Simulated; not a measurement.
# H₂Cl+ (singlet): one geometry, many settings at distance Cl1–H2 = 1.022 Å

Aim: run H₂Cl+ (singlet) at one geometry under a spread of methods and options, and see what each costs and gives.

Program: an electronic-structure code, Gaussian basis. Level of theory: the settings change from run to run. These are calculated values, not measurements.

14 further runs of the same task are left out: 9 that didn't finish, 5 set aside as unsound or not needed. Runs told in other sessions of the task aren't counted.

## Step 1: The geometry

The geometry derives from a PBE0/def2-TZVP stationary point (not a proven minimum). One bond is set to the value named and the two fragments are kept rigid.

3 atoms, charge 1, spin multiplicity 1.

Atoms are counted from 1 here; the program's logs count them from 0.

Bond lengths: Cl1–H2 1.022 Å, Cl1–H3 1.310 Å. Angles: H2–Cl1–H3 94.6°.

## Step 2: CISDT/6-31G

File in.yaml:

```yaml
crystal:
  periodic: [false, false, false]
  atoms:
    - {symbol: Cl, position_ang: [0.000000, -0.042563, -0.005698]}
    - {symbol: H, position_ang: [0.000000, 0.650764, -0.756552]}
    - {symbol: H, position_ang: [0.000000, 0.846338, 0.956958]}
basis:
  gaussian: {orbitals: 6-31G}
total_charge: 1
hamiltonian: {pseudopotentials: {relativity: scalar}}
correlation: {active_space: {ras: {orbitals: [4, 0, 8], electrons: 8, max_holes: 3, max_particles: 3}, fixed_orbitals: true}}
```

On the command line:

```
dft run in.yaml --threads 1 --pin off --events-out ev --progress --plain --max-ram 2393MiB
```

Standard output:

```text
Functional definition: HF
  name "HF"
  cite "Fock, Z. Phys. 61, 126 (1930) doi:10.1007/BF01340294"
  parent pbe
  exchange = exact_x
  correlation = 0
204 factors; integrals over basis functions are off by at most 3.4e-4 eV
mean field evaluation 1: about -12554.0081 eV, gradient 1.8e1 eV
mean field evaluation 2: about -12554.0107 eV, gradient 1.8e1 eV
mean field evaluation 4: about -12555.0196 eV, gradient 5.9e-1 eV
mean field evaluation 8: about -12555.0209 eV, gradient 9.1e-7 eV
mean field -12555.02088364 eV, -461.3885073751 hartree, gradient 8.2e-7 eV, S^2 0.000000; 0 other end points of the search recorded, 0 dependent functions left out
reference -12555.02088364 eV, -461.3885073751 hartree; 9, 9 occupied and 8, 8 virtual orbitals, 204 factors
state -12556.66129918 eV, -461.4487915340 hartree
Total energy: -12556.66129918 eV, -461.4487915340 hartree
Relativity: scalar
```

Run time: 0.27 s. Hardware: 1 thread of INTEL XEON PLATINUM 8581C at 2.10GHz, shared host.

From the report: 6,369 determinants.

## Step 3: BCCD on UHF/def2-SVPD

File in.yaml:

```yaml
crystal:
  periodic: [false, false, false]
  atoms:
    - {symbol: Cl, position_ang: [0.000000, -0.042563, -0.005698]}
    - {symbol: H, position_ang: [0.000000, 0.650764, -0.756552]}
    - {symbol: H, position_ang: [0.000000, 0.846338, 0.956958]}
basis:
  gaussian: {orbitals: def2-SVPD}
total_charge: 1
magnetization: {spin_polarized: true, initial_magnetization: 0}
correlation: {method: bccd, electrons: valence}
scf: {lower_state_search: off}
```

Same command.

Standard output, shortened:

```text
Functional definition: HF
  name "HF"
  cite "Fock, Z. Phys. 61, 126 (1930) doi:10.1007/BF01340294"
  parent pbe
[...]
407 factors; integrals over basis functions are off by at most 9.9e-4 eV
[...]
mean field -12519.54996875 eV, -460.0849752957 hartree, gradient 9.2e-7 eV, S^2 0.000000; 0 other end points of the search recorded, 0 dependent functions left out
5 core orbitals not correlated: weight in the atoms' cores, before any rotation towards them, 1.000 or more for the frozen orbitals, at most 0.000 for the correlated occupied ones
reference -12519.54996875 eV, -460.0849752957 hartree; 4, 4 occupied and 34, 34 virtual orbitals, 407 factors
second order -4.30898429 eV of doubles, -0.00000000 eV of singles
cycle   1  -4.73882034 eV  change   -4.3e-1 eV  update   3.7e-2
[...]
cycle   8  -4.85332049 eV  change    1.1e-6 eV  update   2.8e-6
Total energy: -12524.40328923 eV, -460.2633315338 hartree
Checks for a lower state left out: stability, starts, cluster_reference, orbital_swaps, neighbouring_geometries, increment
```

Run time: 0.91 s. Hardware: 1 thread of INTEL XEON PLATINUM 8581C at 2.10GHz, shared host.

From the report: ⟨S²⟩ of the determinant 0.000 (pure singlet: 0.00); correlation -4.8533 eV; largest double amplitude 0.04.

## Step 4: HF/STO-3G

File in.yaml:

```yaml
crystal:
  periodic: [false, false, false]
  atoms:
    - {symbol: Cl, position_ang: [0.000000, -0.042563, -0.005698]}
    - {symbol: H, position_ang: [0.000000, 0.650764, -0.756552]}
    - {symbol: H, position_ang: [0.000000, 0.846338, 0.956958]}
basis:
  gaussian: {orbitals: STO-3G}
total_charge: 1
magnetization: {spin_polarized: false}
hamiltonian: {xc: hf}
scf: {lower_state_search: full}
output: {orbitals: {seedname: orbitals}}
```

Launched as before.

Standard output:

```text
Functional definition: HF
  name "HF"
  cite "Fock, Z. Phys. 61, 126 (1930) doi:10.1007/BF01340294"
  parent pbe
  exchange = exact_x
  correlation = 0
116 factors; integrals over basis functions are off by at most 1.7e-5 eV
mean field evaluation 1: about -12386.7733 eV, gradient 1.1e1 eV
mean field evaluation 2: about -12386.7769 eV, gradient 1.1e1 eV
mean field evaluation 4: about -12387.3167 eV, gradient 1.1e-1 eV
mean field evaluation 8: about -12387.3166 eV, gradient 1.1e-5 eV
mean field -12387.31660832 eV, -455.2254889312 hartree, gradient 1.1e-5 eV, S^2 0.000000; 0 other end points of the search recorded, 0 dependent functions left out
reference -12387.31660832 eV, -455.2254889312 hartree; 9, 9 occupied and 2, 2 virtual orbitals, 116 factors
Total energy: -12387.31660832 eV, -455.2254889312 hartree
```

Wall time 0.06 s (1 thread of INTEL XEON PLATINUM 8581C at 2.10GHz, shared host).

## Step 5: NEVPT2(8,7)/6-31G

File in.yaml:

```yaml
crystal:
  periodic: [false, false, false]
  atoms:
    - {symbol: Cl, position_ang: [0.000000, -0.042563, -0.005698]}
    - {symbol: H, position_ang: [0.000000, 0.650764, -0.756552]}
    - {symbol: H, position_ang: [0.000000, 0.846338, 0.956958]}
basis:
  gaussian: {orbitals: 6-31G, point_charges: [{charge: -0.50, position_ang: [4.385, 0.336, 0.511]}]}
total_charge: 1
correlation: {method: sc_nevpt2, electrons: valence, active_space: {window: {electrons: 8, orbitals: 7}}}
output: {forces: true}
```

Launched as before.

Standard output, shortened:

```text
Functional definition: HF
  name "HF"
  cite "Fock, Z. Phys. 61, 126 (1930) doi:10.1007/BF01340294"
  parent pbe
[...]
204 factors; integrals over basis functions are off by at most 3.4e-4 eV
[...]
mean field -12522.60226511 eV, -460.1971451179 hartree, gradient 7.9e-7 eV, S^2 0.000000; 0 other end points of the search recorded, 0 dependent functions left out
reference -12522.60226511 eV, -460.1971451179 hartree; 9, 9 occupied and 8, 8 virtual orbitals, 204 factors
state -12523.74444679 eV, -460.2391195208 hartree
state -12523.74444679 eV, -460.2391195208 hartree; corrected -12524.16599239 eV, -460.2546110358 hartree
[...]
Total energy: -12524.16599239 eV, -460.2546110358 hartree
Atom 0 at     0.000000    -0.042563    -0.005698 Å, force     0.059985   -13.725242    14.539933 eV/Å
Atom 1 at     0.000000     0.650764    -0.756552 Å, force     0.133699    13.466426   -15.529116 eV/Å
Atom 2 at     0.000000     0.846338     0.956958 Å, force     0.147532     0.237228     1.019895 eV/Å
Dipole moment:     0.015806     0.532829     0.066641 e Å
```

Run time: 2.9 s. Hardware: 1 thread of INTEL XEON PLATINUM 8581C at 2.10GHz, shared host.

From the report: 1,225 determinants; active occupations 2.00, 1.99, 1.99, 1.97, 0.03, 0.01, 0.01.

## Step 6: CCSDT on UHF/def2-mTZVP

File in.yaml:

```yaml
crystal:
  periodic: [false, false, false]
  atoms:
    - {symbol: Cl, position_ang: [0.000000, -0.042563, -0.005698]}
    - {symbol: H, position_ang: [0.000000, 0.650764, -0.756552]}
    - {symbol: H, position_ang: [0.000000, 0.846338, 0.956958]}
basis:
  gaussian: {orbitals: def2-mTZVP, point_charges: [{charge: 0.50, position_ang: [3.718, 0.150, 0.595]}]}
total_charge: 1
magnetization: {spin_polarized: true, initial_magnetization: 0}
correlation: {method: ccsdt, electrons: valence, diis_vectors: 4}
scf: {omitted_lower_state_checks: [cluster_reference]}
output: {forces: true}
```

The command is unchanged.

Standard output, shortened:

```text
Functional definition: HF
  name "HF"
  cite "Fock, Z. Phys. 61, 126 (1930) doi:10.1007/BF01340294"
  parent pbe
[...]
419 factors; integrals over basis functions are off by at most 2.2e-7 eV
[...]
mean field -12521.45166785 eV, -460.1548614486 hartree, gradient 3.5e-6 eV, S^2 0.000000; 0 other end points of the search recorded, 0 dependent functions left out
5 core orbitals not correlated: weight in the atoms' cores, before any rotation towards them, 1.000 or more for the frozen orbitals, at most 0.000 for the correlated occupied ones
reference -12521.45166785 eV, -460.1548614486 hartree; 4, 4 occupied and 19, 19 virtual orbitals, 419 factors
second order -3.84549834 eV of doubles, -0.00000000 eV of singles
cycle   1  -4.22925998 eV  change   -3.8e-1 eV  update   4.0e-2
[...]
cycle  10  -4.41022032 eV  change   -5.4e-8 eV  update   6.3e-7
[...]
Total energy: -12525.86188817 eV, -460.3169340560 hartree
Atom 0 at     0.000000    -0.042563    -0.005698 Å, force    -0.153001   -13.440394    14.088397 eV/Å
Atom 1 at     0.000000     0.650764    -0.756552 Å, force    -0.106215    13.225519   -14.552125 eV/Å
Atom 2 at     0.000000     0.846338     0.956958 Å, force    -0.166337     0.252409     0.416591 eV/Å
Dipole moment:    -0.035597     0.399579     0.075357 e Å
Checks for a lower state left out: cluster_reference
```

It took 4.2 s on 1 thread of INTEL XEON PLATINUM 8581C at 2.10GHz, shared host.

From the report: ⟨S²⟩ of the determinant 0.000 (pure singlet: 0.00); correlation -4.4102 eV; T1 0.006; largest double amplitude 0.05.

## Step 7: CCSD/cc-pVTZ-DK

File in.yaml:

```yaml
crystal:
  periodic: [false, false, false]
  atoms:
    - {symbol: Cl, position_ang: [0.000000, -0.042563, -0.005698]}
    - {symbol: H, position_ang: [0.000000, 0.650764, -0.756552]}
    - {symbol: H, position_ang: [0.000000, 0.846338, 0.956958]}
basis:
  gaussian: {orbitals: cc-pVTZ-DK}
total_charge: 1
magnetization: {spin_polarized: false}
hamiltonian: {xc: {name: PBE}}
correlation: {method: ccsd, electrons: all}
accuracy: high
output: {forces: true}
```

The command is unchanged.

Standard output, shortened:

```text
Functional definition: PBE
  name "PBE"
  cite "Perdew, Burke & Ernzerhof, Phys. Rev. Lett. 77, 3865 (1996) doi:10.1103/PhysRevLett.77.3865"
  parent pbe
[...]
965 factors; integrals over basis functions are off by at most 3.3e-9 eV
[...]
mean field -12577.12069509 eV, -462.2006604659 hartree, gradient 3.3e-8 eV, S^2 0.000000; 0 other end points of the search recorded, 0 dependent functions left out
reference -12562.24262098 eV, -461.6539013273 hartree; 9, 9 occupied and 53, 53 virtual orbitals, 965 factors
second order -6.63255645 eV of doubles, -0.22126028 eV of singles
cycle   1  -7.16157280 eV  change   -3.1e-1 eV  update   3.5e-2
[...]
cycle  18  -7.30122505 eV  change  -3.1e-10 eV  update   1.1e-9
[...]
Total energy: -12569.54384603 eV, -461.9222163989 hartree
Relativity: scalar
Atom 0 at     0.000000    -0.042563    -0.005698 Å, force     0.000000   -12.163461    13.519769 eV/Å
Atom 1 at     0.000000     0.650764    -0.756552 Å, force    -0.000000    12.312786   -13.441881 eV/Å
Atom 2 at     0.000000     0.846338     0.956958 Å, force     0.000000    -0.149325    -0.077887 eV/Å
Dipole moment:    -0.000000     0.335987     0.089838 e Å
```

It took 7.5 s on 1 thread of INTEL XEON PLATINUM 8581C at 2.10GHz, shared host; peak memory 0.29 GiB.

From the report: correlation -7.3012 eV; T1 0.006; largest double amplitude 0.04. The orbitals are Kohn-Sham ones, so correlation energy and T1 don't compare with those on Hartree-Fock orbitals.

## Step 8: All runs side by side

```csv
level,correlated,functions,energy (eV),time
CISDT/6-31G (relativity set),outside noble gas,17,-12556.6613,0.27 s
BCCD on UHF/def2-SVPD,valence,43,-12524.4033,0.91 s
HF/STO-3G,,11,-12387.3166,0.06 s
"NEVPT2(8,7)/6-31G (beside a point charge)",valence,17,-12524.1660,2.9 s
CCSDT on UHF/def2-mTZVP (beside a point charge),valence,28,-12525.8619,4.2 s
CCSD/cc-pVTZ-DK (on PBE orbitals),all,62,-12569.5438,7.5 s
```

## Step 9: What came out

| quantity | value |
| --- | --- |
| runs | 6 |
| quickest | HF/STO-3G, 0.06 s |
| slowest | CCSD/cc-pVTZ-DK (on PBE orbitals), 7.5 s |

What this shows: Total energies in different bases, with other cores or another treatment of relativity can't be set against each other. CCSD/cc-pVTZ-DK (on PBE orbitals) took 125 times as long as HF/STO-3G; the jobs differ in more than the method.

Hardware used for the timed runs behind this: one thread of Intel Xeon Platinum 8581C. The machines were shared, and the program was a development build.
